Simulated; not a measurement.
Zinc-blende HgSe was calculated with rVV10 (PAW).

Run with plane-wave cutoff 520 eV, 10×10×10 k mesh, Fermi–Dirac smearing 0.01 eV, scalar-relativistic PAW data made under PBE.

Cell (relaxed at this level):

```cif
data_Hg4Se4
_chemical_formula_sum 'Hg4 Se4'
_space_group_name_H-M_alt 'F-43m'
_space_group_IT_number 216
_space_group_name_Hall 'F -4 2 3'
_cell_length_a 6.28147
_cell_length_b 6.28147
_cell_length_c 6.28147
_cell_angle_alpha 90.000
_cell_angle_beta 90.000
_cell_angle_gamma 90.000
loop_
_atom_site_label
_atom_site_type_symbol
_atom_site_symmetry_multiplicity
_atom_site_Wyckoff_symbol
_atom_site_fract_x
_atom_site_fract_y
_atom_site_fract_z
_atom_site_occupancy
Hg1 Hg 4 a 0.00000 0.00000 0.00000 1
Se1 Se 4 d 0.75000 0.75000 0.75000 1
```
(The calculation used a cell of 2 atoms; values per cell refer to that cell.)

**Question.** Estimate the bulk modulus and pressure derivative B′ of the bulk modulus that the calculation returns.

**Answer.** 
* **bulk modulus**: 44.4 GPa
* **pressure derivative B′ of the bulk modulus**: 5.1

The run finds no gap.

Measured, for comparison: bulk modulus 50 GPa (temperature not stated, not corrected to a static lattice, our sources range from 48.5 to 51.6; as tabulated in Toher et al. (2017), arXiv:1611.05714). Computed (rounded) less measured: bulk modulus -11 % (-8 % to -14 % over the range).

Note: the cell's volume (not its edge) is about a tenth larger than that of the published zinc-blende cell, an overestimate by this level.

Spin–orbit coupling is not included; it can open a gap where bands touch, and shift volumes and moduli.

The computed numbers hold no vibrational or temperature effects.

The result took very roughly 2.0 core-minutes.

The program is an electronic-structure code.
